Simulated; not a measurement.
# SiH₅ (doublet): inputs that go wrong at distance H1–H2 along a hydrogen transfer = 0.693 Å

2 inputs are run for SiH₅ (doublet) as typed; the log has to tell whether the result can be used and what must change.

Method: the settings change from run to run; program: unnamed code, Gaussian basis.

## 1. The geometry

The geometry derives from fragments relaxed apart (PBE0/def2-TZVP) and kept rigid, so it is no stationary point. A hydrogen atom is moved between rigid fragments.

6 atoms, charge 0, spin multiplicity 2.

Atoms are counted from 1 here; the program's logs count them from 0.

Bond lengths: H1–H2 0.693 Å, Si3–H4 1.486 Å, Si3–H5 1.486 Å, Si3–H6 1.486 Å. Angles: H4–Si3–H5 111.3°, H4–Si3–H6 111.3°, H5–Si3–H6 111.3°.

Coordinates:

```xyz
6

H    -2.4269    0.0000    0.0000
H    -1.7339    0.0000    0.0000
Si    0.0911    0.0000    0.0000
H     0.5410   -1.4163    0.0000
H     0.5410    0.7081   -1.2265
H     0.5410    0.7081    1.2265
```

## 2. Try 1

Contents of in.yaml:

```yaml
crystal:
  periodic: [false, false, false]
  atoms:
    - {symbol: H, position_ang: [-2.426926, 0.000000, -0.000001]}
    - {symbol: H, position_ang: [-1.733926, 0.000000, -0.000001]}
    - {symbol: Si, position_ang: [0.091074, 0.000000, 0.000000]}
    - {symbol: H, position_ang: [0.541048, -1.416253, 0.000001]}
    - {symbol: H, position_ang: [0.541048, 0.708126, -1.226511]}
    - {symbol: H, position_ang: [0.541047, 0.708127, 1.226511]}
basis:
  gaussian: {orbitals: cc-pVDZ, point_charges: [{charge: -1.00, position_ang: [3.308, -0.809, 0.141]}]}
magnetization: {spin_polarized: false, initial_magnetization: 1}
hamiltonian: {xc: pbe}
correlation: {method: sc_nevpt2, electrons: outside_noble_gas, active_space: {window: {electrons: 3, orbitals: 3}}}
scf: {omitted_lower_state_checks: [cluster_reference]}
```

The run is started by

```sh
$ dft run in.yaml --threads 1 --pin off --events-out ev --progress --plain --max-ram 2393MiB
```

What it wrote:

```text
Error: invalid value for `correlation.active_space`: it starts from restricted Hartree–Fock orbitals; set hamiltonian.xc: hf without magnetization.spin_polarized
```

It took 0.03 s on 1 thread of Arm Neoverse V1, shared host.

Diagnosis: The run was refused. An active space is asked on a functional's orbitals. Fix: start from Hartree-Fock.

## 3. Try 2

Contents of in.yaml:

```yaml
crystal:
  periodic: [false, false, false]
  atoms:
    - {symbol: H, position_ang: [-2.426926, 0.000000, -0.000001]}
    - {symbol: H, position_ang: [-1.733926, 0.000000, -0.000001]}
    - {symbol: Si, position_ang: [0.091074, 0.000000, 0.000000]}
    - {symbol: H, position_ang: [0.541048, -1.416253, 0.000001]}
    - {symbol: H, position_ang: [0.541048, 0.708126, -1.226511]}
    - {symbol: H, position_ang: [0.541047, 0.708127, 1.226511]}
basis:
  gaussian: {orbitals: "6-31G*"}
magnetization: {spin_polarized: false, initial_magnetization: 1}
correlation: {active_space: {ras: {orbitals: [9, 1, 19], electrons: 20, max_holes: 2, max_particles: 2}, fixed_orbitals: true}}
output: {forces: true}
```

Same command.

What it wrote:

```text
Functional definition: HF
  name "HF"
  cite "Fock, Z. Phys. 61, 126 (1930) doi:10.1007/BF01340294"
  parent pbe
  exchange = exact_x
  correlation = 0
325 factors; integrals over basis functions are off by at most 1.0e-3 eV
mean field evaluation 1: about -7936.6127 eV, gradient 9.3e0 eV
mean field evaluation 2: about -7936.6350 eV, gradient 9.4e0 eV
mean field evaluation 4: about -7937.2432 eV, gradient 4.5e-1 eV
mean field evaluation 8: about -7937.2466 eV, gradient 3.0e-2 eV
mean field -7937.24661535 eV, -291.6884330551 hartree, gradient 1.1e-6 eV, S^2 0.750000; 0 other end points of the search recorded, 0 dependent functions left out
reference -7937.24661535 eV, -291.6884330551 hartree; 10, 9 occupied and 19, 20 virtual orbitals, 325 factors
Error: 20 electrons in 29 orbitals form no window around the highest filled level of the reference
```

Wall time 0.12 s (1 thread of Arm Neoverse V1, shared host).

**Diagnosis.** The run stopped with an error. The electron count of the restricted space is wrong. To mend it, count the correlated electrons again.

## 4. Summary

```csv
try,level,ended,cause,time
1,"NEVPT2(3,3)/cc-pVDZ",refused,an active space is asked on a functional's orbitals,0.03 s
2,CISD/6-31G*,stopped by an error,the electron count of the restricted space is wrong,0.12 s
```

1 refused, 1 stopped by an error.
